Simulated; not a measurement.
An input:

Input:
```yaml
crystal:
  lattice:
    - [-2.8358655928, 2.8358655928, 5.6309726928]
    - [2.8358655928, -2.8358655928, 5.6309726928]
    - [2.8358655928, 2.8358655928, -5.6309726928]
  atoms:
    - { symbol: Ga, position: [0.25, 0.75, 0.5] }
    - { symbol: Ga, position: [0.5, 0.5, 0.0] }
    - { symbol: Cu, position: [0.75, 0.25, 0.5] }
    - { symbol: Cu, position: [0.0, 0.0, 0.0] }
    - { symbol: Se, position: [0.1188006277, 0.125, 0.4938006277] }
    - { symbol: Se, position: [0.875, 0.3688006277, 0.9938006277] }
    - { symbol: Se, position: [0.6311993723, 0.625, 0.5061993723] }
    - { symbol: Se, position: [0.375, 0.8811993723, 0.0061993723] }
kpoints:
  mp_grid: { grid: [10, 10, 10] }
  band_path:
    path:
      - [[0.0, 0.0, 0.0], [0.0, 0.0, 0.5], [0.25, 0.25, 0.25], [0.0, 0.5, 0.0], [0.0, 0.0, 0.0], [0.5, 0.5, -0.5], [0.3134080581, 0.6865919419, -0.3134080581]]  # Γ-X-P-N-Γ-M-S
      - [[-0.3134080581, 0.3134080581, 0.3134080581], [0.0, 0.0, 0.0]]  # S_0-Γ
      - [[0.0, 0.0, 0.5], [-0.1268161162, 0.1268161162, 0.5]]  # X-R
      - [[0.5, 0.5, -0.1268161162], [0.5, 0.5, -0.5]]  # G-M
    npoints: 12
basis: { xc_grid: 2 }
hamiltonian:
  xc: pbe
  pseudopotentials: { kind: paw }
scf:
  n_extra_bands: 16
  convergence: { dr2_threshold: 0.0000000001 }
  occupations: { method: gaussian, width: 0.05 }
checkpoint: { write: metal.run }
output:
  forces: true
  stress: true
  eigenvalues: true
  cutoff_correction: 700 eV
  dos:
    e_range: [-15.0, 12.0]
    de: 0.05
    nscf_kmesh: { grid: [16, 16, 16] }
    projected: { site_lists: { cell: [Cu, Ga, Se] } }
```

Problem. How many symmetry operations and irreducible k-points will the run report?

Solution. 8 operations, 102 of 1000 k-points.

Problem. With a cutoff of 420 eV, how many plane waves at Γ?

Solution. 3547.

It took around 14 core-minutes (rough) on shared server cores.

Space group I-42d (chalcopyrite). The cell was relaxed with PBE under the symmetry of its start. The run is not spin-polarised. The measured gap is 1.67 eV (direct or pseudo-direct at Γ; temperature not stated; as given in Arghya Ghosh, Subrata Jana, Dimple Rani et al., Physical review. B. (2024), arXiv:2401.16805), which this level misses.

Potentials: the later of the program's two PAW sets.

The program is a plane-wave DFT code.
